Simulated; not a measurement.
**Work function of Pb(110) slab by several functionals**

All runs by the program (plane waves, PAW, no spin-orbit coupling): 9 layers on the in-plane lattice of PBE, ions relaxed at each level.

| level | work function (eV) | rough cost against PBE (one kind of shared host) |
|---|---|---|
| LDA | … | within a factor of 2 |
| PBE | 3.71 | 1 |
| PBEsol | … | within a factor of 2 |

Q: What belongs in the gaps?

A: 
- LDA, work function (eV): 4.07
- PBEsol, work function (eV): 3.82

Q: Which level lies nearest to measurement, and on which side does PBE miss?

A: Measured (a polycrystalline sample, not this face): 4.25 eV (measured; Richard Tran, Xiang-Guo Li, Joseph H. Montoya et al., Surface Science (2019), arXiv:1902.07811). Misses: LDA -0.18, PBE -0.54, PBEsol -0.43 eV. Nearest is LDA, though measured values of one face scatter by 0.1 eV or more.

The program is an electronic-structure code.
